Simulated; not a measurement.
FePt (L1₀ or tetragonal B2, space group No. 123), r²SCAN in a plane-wave PAW code, all energies at zero smearing, with the estimated change up to a 700 eV cutoff added, with one set of potentials and settings (totals compare only within such a set). Cell of 2 atoms (1 Fe, 1 Pt): -17023.367 eV.

| element | reference phase | E (eV/atom) |
|---|---|---|
| Fe | Im-3m, 1 atoms in the cell, spin-polarised | -4485.8961 |
| Pt | Fm-3m, 1 atoms in the cell | -12536.7848 |

Formation energy per atom, worked out: (-17023.367 − 1×(-4485.8961) − 1×(-12536.7848))/2 = -0.343 eV/atom (-33 kJ per mol of atoms), at 0 K, without zero-point energy or fitted corrections.

Measured, for comparison: ΔH_f (eV/atom) -0.24 [room temperature; 298 K; as given in Amanda Wang, Ryan Kingsbury, Matthew McDermott et al., Scientific Reports (2021), doi:10.1038/s41598-021-94550-5] against -0.34. The calculation is for a static lattice.

Space group P4/mmm (L1₀ or tetragonal B2). The cell was relaxed with r²SCAN under the symmetry of its start. Magnetic state: ferromagnetic, chosen from 5 collinear starts compared on coarse meshes (ties went to the first, and starts can fall back to one state), not a proven ground state. Textbook magnetic order: ferromagnetic. Other orbital occupations within this spin state were not tried. The references are the lowest solids computed at this level, not always the standard phases. Scalar-relativistic: spin–orbit coupling is off unless named, which matters more the heavier the elements.

Potentials: the later of the program's two PAW sets.
